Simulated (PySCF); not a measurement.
**NH3 (ammonia) at FCI/6-31G**

What is the vertical ionisation energy of NH3 (ammonia) at FCI/6-31G? Input form: a Python script.

The calculation is run with PySCF 2.14.0.

5 further runs of the same task are left out: 5 set aside as unsound or not needed.

**Experimental background.**

NIST CCCBDB quotes, for the gas: vertical ionisation energy 10.82 eV.

The results are compared with them further down.

### 1 The system as given

The species is NH3 (4 atoms), meant as a singlet with charge 0. SMILES: `N`. The coordinates come from a PBE0-D4/def2-TZVP relaxation.

Bond lengths: N1–H2 1.013 Å, N1–H3 1.013 Å, N1–H4 1.013 Å. Angles: H2–N1–H3 107.1°, H2–N1–H4 107.1°, H3–N1–H4 107.1°.

### 2 A single-point energy at FCI/6-31G

job.py

```python
from pyscf import gto, mcscf
from pyscf import fci

mol = gto.Mole()
mol.atom = '''
N       -0.069910       0.249470       0.110930
H        0.490470      -0.301820       0.749180
H       -0.887480      -0.301940      -0.118910
H        0.466920       0.354280      -0.741200
'''
mol.verbose = 3
mol.charge = 0
mol.basis = '6-31g'
mol.max_memory = 1860
mol.spin = 0
mol.build()

mf = mol.RHF()
mf.conv_tol = 1e-10
mf.kernel()
if not mf.converged:
    mf = mf.newton().run(mf.mo_coeff, mf.mo_occ)

cas = mcscf.CASCI(mf, mf.mo_coeff.shape[-1] - 1, (mol.nelec[0] - 1, mol.nelec[1] - 1))  # full CI above the frozen core
cas.fcisolver = fci.direct_spin0.FCI(mol)  # even spin states alone
cas.kernel()
print('<S^2> = %.4f' % cas.fcisolver.spin_square(cas.ci, cas.ncas, cas.nelecas)[0])
energy = cas.e_tot
print('E = %.10f Eh' % energy)
```

Started as:

```bash
$ OMP_NUM_THREADS=1 python job.py
```

The log of the run:

```text
converged SCF energy = -56.1613571097885
CASCI E = -56.2918215137131  E(CI) = -20.3767381160479  S^2 = 0.0000000
<S^2> = 0.0000
E = -56.2918215137 Eh
```

It took 17 s on 1 thread of Arm Neoverse V1, shared host; peak memory 0.33 GiB.

### 3 The doublet cation at the same level

input.py

```python
from pyscf import gto, scf, mcscf

mol = gto.Mole()
mol.atom = 'N -0.069910 0.249470 0.110930; H 0.490470 -0.301820 0.749180; H -0.887480 -0.301940 -0.118910; H 0.466920 0.354280 -0.741200'
mol.verbose = 3
mol.spin = 1
mol.max_memory = 1860
mol.charge = 1
mol.basis = '6-31g'
mol.build()

calc0 = scf.ROHF(mol)
calc0.conv_tol = 1e-10
calc0.kernel()
if not calc0.converged:
    calc0 = calc0.newton().run(calc0.mo_coeff, calc0.mo_occ)

cas = mcscf.CASCI(calc0, calc0.mo_coeff.shape[-1] - 1, (mol.nelec[0] - 1, mol.nelec[1] - 1))  # full CI above the frozen core
cas.fix_spin_(ss=0.75)
cas.kernel()
e_final = cas.e_tot
print(f'total energy: {e_final:.8f} hartree')
```

Started as:

```bash
$ OMP_NUM_THREADS=1 python input.py
```

The log of the run:

```text
converged SCF energy = -55.8241510382224
CASCI E = -55.9307388639809  E(CI) = -20.0156279263227  S^2 = 0.7500000
total energy: -55.93073886 hartree
```

Run time: 9.6 s. Hardware: 1 thread of Arm Neoverse V1, shared host; peak memory 0.18 GiB.

### 4 Outcome

At FCI/6-31G, 1 core orbital frozen:

| quantity | value |
| --- | --- |
| singlet NH3: total energy | -56.29182 Eh |
| singlet NH3: dipole moment (Hartree–Fock density) | 2.30 D |
| singlet NH3: HOMO energy (Hartree–Fock orbitals) | -11.26 eV |
| singlet NH3: LUMO energy (Hartree–Fock orbitals) | 5.87 eV |
| singlet NH3: HOMO–LUMO gap (Hartree–Fock orbitals) | 17.13 eV |
| singlet NH3: correlation energy (1 core orbital frozen) | -130.5 mEh |
| doublet cation: total energy | -55.93074 Eh |
| doublet cation: correlation energy (1 core orbital frozen) | -106.6 mEh |
| vertical ionisation energy (to the doublet cation) | 9.826 eV |

**Reading.** The vertical ionisation energy comes to 9.83 eV (948 kJ/mol). The measured vertical value is 10.82 eV (NIST CCCBDB): this level is 0.99 eV (9 %) too low. Mulliken charges (singlet NH3) of the mean-field density run from -0.91 on N1 to +0.30 on H2; they depend strongly on the basis.
